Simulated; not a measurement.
**NH₂Cl (triplet): correlated methods under varied settings at distance Cl1–H2 along a hydrogen transfer = 1.653 Å**

What do other methods and options give for NH₂Cl (triplet) at this geometry, and how long do they take?

Program: an electronic-structure code, Gaussian basis. Level of theory: the settings change from run to run. These are calculated values, not measurements.

10 further runs of the same task are left out: 9 that didn't finish, 1 set aside as unsound or not needed.

### Step 1. The geometry

The geometry derives from fragments relaxed apart (PBE0/def2-TZVP) and kept rigid, so it is no stationary point. A hydrogen atom is moved between rigid fragments.

4 atoms, charge 0, spin multiplicity 3.

Atoms are counted from 1 here; the program's logs count them from 0.

Bond lengths: H2–N3 1.320 Å, N3–H4 1.040 Å. Angles: H2–N3–H4 105.0°.

As a file:

```xyz
4
ClH2N
Cl   -1.9670    0.2511    0.0000
H    -0.3140    0.2511    0.0000
N     1.0060    0.2511    0.0000
H     1.2751   -0.7532    0.0000
```

### Step 2. CISD/STO-3G

in.yaml reads:

```yaml
crystal:
  periodic: [false, false, false]
  atoms:
    - {symbol: Cl, position_ang: [-1.967020, 0.251057, 0.000000]}
    - {symbol: H, position_ang: [-0.314020, 0.251057, 0.000000]}
    - {symbol: N, position_ang: [1.005980, 0.251057, 0.000000]}
    - {symbol: H, position_ang: [1.275061, -0.753170, 0.000000]}
basis:
  gaussian: {orbitals: STO-3G}
magnetization: {spin_polarized: false, initial_magnetization: 2}
correlation: {active_space: {ras: {orbitals: [6, 2, 2], electrons: 14, max_holes: 2, max_particles: 2}, fixed_orbitals: true}}
```

Run with:

```console
> dft run in.yaml --threads 1 --pin off --events-out ev --progress --plain --max-ram 2393MiB
```

Standard output:

```text
Functional definition: HF
  name "HF"
  cite "Fock, Z. Phys. 61, 126 (1930) doi:10.1007/BF01340294"
  parent pbe
  exchange = exact_x
  correlation = 0
179 factors; integrals over basis functions are off by at most 2.1e-5 eV
mean field evaluation 1: about -13858.8774 eV, gradient 1.2e1 eV
mean field evaluation 2: about -13858.9074 eV, gradient 1.2e1 eV
mean field evaluation 4: about -13859.6473 eV, gradient 8.2e0 eV
mean field evaluation 8: about -13860.1867 eV, gradient 4.0e-1 eV
mean field evaluation 16: about -13860.1916 eV, gradient 2.6e-6 eV
mean field evaluation 32: about -13858.5768 eV, gradient 1.2e-4 eV
mean field -13860.19161447 eV, -509.3526470566 hartree, gradient 2.6e-6 eV, S^2 2.000000; 5 other end points of the search recorded, 0 dependent functions left out
reference -13860.19161447 eV, -509.3526470566 hartree; 14, 12 occupied and 2, 4 virtual orbitals, 179 factors
state -13862.02574215 eV, -509.4200500053 hartree
Total energy: -13862.02574215 eV, -509.4200500053 hartree
```

Wall time 0.24 s (1 thread of Arm Neoverse V2, shared host).

From the report: 840 determinants.

### Step 3. CISD/STO-3G

Edit in.yaml of step 2 so:

```diff
@@ -11 +11,2 @@
 correlation: {active_space: {ras: {orbitals: [6, 2, 2], electrons: 14, max_holes: 2, max_particles: 2}, fixed_orbitals: true}}
+accuracy: high
```

Same command.

Standard output:

```text
Functional definition: HF
  name "HF"
  cite "Fock, Z. Phys. 61, 126 (1930) doi:10.1007/BF01340294"
  parent pbe
  exchange = exact_x
  correlation = 0
247 factors; integrals over basis functions are off by at most 2.9e-8 eV
mean field evaluation 1: about -13858.8734 eV, gradient 1.2e1 eV
mean field evaluation 2: about -13858.9102 eV, gradient 1.2e1 eV
mean field evaluation 4: about -13859.6486 eV, gradient 8.2e0 eV
mean field evaluation 8: about -13860.1874 eV, gradient 4.0e-1 eV
mean field evaluation 16: about -13860.1917 eV, gradient 1.1e-7 eV
mean field evaluation 32: about -13858.5043 eV, gradient 4.2e0 eV
mean field evaluation 64: about -13858.5769 eV, gradient 6.7e-2 eV
mean field -13860.19170475 eV, -509.3526503742 hartree, gradient 2.2e-8 eV, S^2 2.000000; 5 other end points of the search recorded, 0 dependent functions left out
reference -13860.19170475 eV, -509.3526503742 hartree; 14, 12 occupied and 2, 4 virtual orbitals, 247 factors
state -13862.02583418 eV, -509.4200533875 hartree
Total energy: -13862.02583418 eV, -509.4200533875 hartree
```

It took 0.27 s on 1 thread of Arm Neoverse V2, shared host.

From the report: 840 determinants.

### Step 4. MP2 on UHF/def2-SVP

in.yaml reads:

```yaml
crystal:
  periodic: [false, false, false]
  atoms:
    - {symbol: Cl, position_ang: [-1.967020, 0.251057, 0.000000]}
    - {symbol: H, position_ang: [-0.314020, 0.251057, 0.000000]}
    - {symbol: N, position_ang: [1.005980, 0.251057, 0.000000]}
    - {symbol: H, position_ang: [1.275061, -0.753170, 0.000000]}
basis:
  gaussian: {orbitals: def2-SVP}
magnetization: {spin_polarized: true, initial_magnetization: 2}
correlation: {method: mp2, electrons: outside_noble_gas}
scf: {lower_state_search: off}
output: {forces: true}
```

The command is unchanged.

Standard output (excerpt; [...] marks lines left out):

```text
Functional definition: HF
  name "HF"
  cite "Fock, Z. Phys. 61, 126 (1930) doi:10.1007/BF01340294"
  parent pbe
[...]
410 factors; integrals over basis functions are off by at most 1.7e-3 eV
[...]
mean field -14008.59828865 eV, -514.8064917389 hartree, gradient 2.3e-6 eV, S^2 2.079039; 0 other end points of the search recorded, 0 dependent functions left out
6 core orbitals not correlated: weight in the atoms' cores, before any rotation towards them, 1.000 or more for the frozen orbitals, at most 0.000 for the correlated occupied ones
reference -14008.59828865 eV, -514.8064917389 hartree; 8, 6 occupied and 28, 30 virtual orbitals, 410 factors
second order -7.11990413 eV of doubles, -0.00000000 eV of singles
[...]
Total energy: -14015.71819278 eV, -515.0681433895 hartree
Atom 0 at    -1.967020     0.251057     0.000000 Å, force     2.337241    -0.186833     0.000000 eV/Å
Atom 1 at    -0.314020     0.251057     0.000000 Å, force    -1.016141     0.441239    -0.000000 eV/Å
Atom 2 at     1.005980     0.251057     0.000000 Å, force    -1.335424    -0.301219     0.000000 eV/Å
Atom 3 at     1.275061    -0.753170     0.000000 Å, force     0.014324     0.046814     0.000000 eV/Å
Dipole moment:     0.603549    -0.322989     0.000000 e Å
Checks for a lower state left out: starts, cluster_reference, orbital_swaps, neighbouring_geometries, increment
```

It took 0.51 s on 1 thread of Arm Neoverse V2, shared host.

From the report: ⟨S²⟩ of the determinant 2.079 (pure triplet: 2.00).

### Step 5. HF/cc-pVDZ

Edit in.yaml of step 4 so:

```diff
@@ -8,6 +8,5 @@
 basis:
-  gaussian: {orbitals: def2-SVP}
+  gaussian: {orbitals: cc-pVDZ}
 magnetization: {spin_polarized: true, initial_magnetization: 2}
-correlation: {method: mp2, electrons: outside_noble_gas}
-scf: {lower_state_search: off}
-output: {forces: true}
+hamiltonian: {xc: hf}
+output: {forces: true, orbitals: {seedname: orbitals}}
```

Launched as before.

Standard output (excerpt; [...] marks lines left out):

```text
Functional definition: HF
  name "HF"
  cite "Fock, Z. Phys. 61, 126 (1930) doi:10.1007/BF01340294"
  parent pbe
[...]
422 factors; integrals over basis functions are off by at most 1.3e-3 eV
[...]
mean field -14014.19404199 eV, -515.0121318814 hartree, gradient 7.6e-5 eV, S^2 2.072974; 0 other end points of the search recorded, 0 dependent functions left out
[...]
reference -14014.19404199 eV, -515.0121318814 hartree; 14, 12 occupied and 28, 30 virtual orbitals, 422 factors
Total energy: -14014.19404199 eV, -515.0121318814 hartree
Atom 0 at    -1.967020     0.251057     0.000000 Å, force     2.190277    -0.175758     0.000000 eV/Å
Atom 1 at    -0.314020     0.251057     0.000000 Å, force    -1.901190     0.441369    -0.000000 eV/Å
Atom 2 at     1.005980     0.251057     0.000000 Å, force    -0.214466    -0.767389     0.000000 eV/Å
Atom 3 at     1.275061    -0.753170     0.000000 Å, force    -0.074621     0.501778    -0.000000 eV/Å
Dipole moment:     0.714022    -0.328255    -0.000000 e Å
```

Wall time 0.6 s (1 thread of Arm Neoverse V2, shared host).

From the report: ⟨S²⟩ of the determinant 2.073 (pure triplet: 2.00).

### Step 6. All runs side by side

Where basis and cores are those of an earlier UCCSDT(Q)/cc-pVDZ run (-14022.6358 eV), and the state is the same kind, the miss against it is given.

```
              level         correlated  functions  energy (eV)  from UCCSDT(Q) (meV)    time
        CISD/STO-3G            valence         16  -13862.0257                        0.24 s
        CISD/STO-3G            valence         16  -13862.0258                        0.27 s
MP2 on UHF/def2-SVP  outside noble gas         42  -14015.7182                        0.51 s
         HF/cc-pVDZ                            42  -14014.1940                8441.7   0.6 s
```

### Step 7. What came out

| quantity | value |
| --- | --- |
| runs | 4 |
| quickest | CISD/STO-3G, 0.24 s |
| slowest | HF/cc-pVDZ, 0.6 s |

What this shows: Total energies in different bases, with other cores or another treatment of relativity can't be set against each other. HF/cc-pVDZ took 2 times as long as CISD/STO-3G; the jobs differ in more than the method. Hartree-Fock, CASSCF and CASCI lack dynamic correlation by design.
